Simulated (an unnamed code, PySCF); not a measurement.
Diatomic H$_{2}$, closed-shell singlet (the spin of the measured ground state).

Constants: fifth-degree fit in 1/R to seven points, most abundant isotopes. In def2 and cc sets the state is the lowest found near the PBE0 minimum, followed along R. The singlet is held restricted.

CBS: X⁻³ extrapolation of the correlation energy, Hartree–Fock from the larger set. Rows in 6-31G* carry no dispersion term and start afresh at each structure (6-31G* with six Cartesian d functions).

Run with the unnamed code; PySCF for 6-31G* rows. Values without a source in brackets are computed.

### Question
What bond length and harmonic frequency does B3LYP/6-31G* give?

### Answer
r_e = 0.743 Å, ω_e = 4453 cm⁻¹.

### Question
What bond length and harmonic frequency does CAM-B3LYP/def2-TZVPP give, and what D_e (from each atom's lowest state at the same level)?

### Answer
r_e = 0.745 Å, ω_e = 4410 cm⁻¹, D_e = 4.73 eV.

### Question
What bond length and harmonic frequency does CCSD(T)/CBS(aug-cc-pVQZ, aug-cc-pV5Z) give, and what D_e (from each atom's lowest state at the same level)?

### Answer
r_e = 0.741 Å, ω_e = 4406 cm⁻¹, D_e = 4.75 eV.

Measured for the ground state: r_e 0.741 Å [NIST CCCBDB]. ω_e 4401.2 cm-1, ω_e x_e 121.34 cm-1, B_e 60.853 cm-1, α_e 3.0622 cm-1 [Irikura, J. Phys. Chem. Ref. Data 36, 389 (2007)]. D_0 4.477 eV [from 0 K enthalpies of formation in NIST CCCBDB].
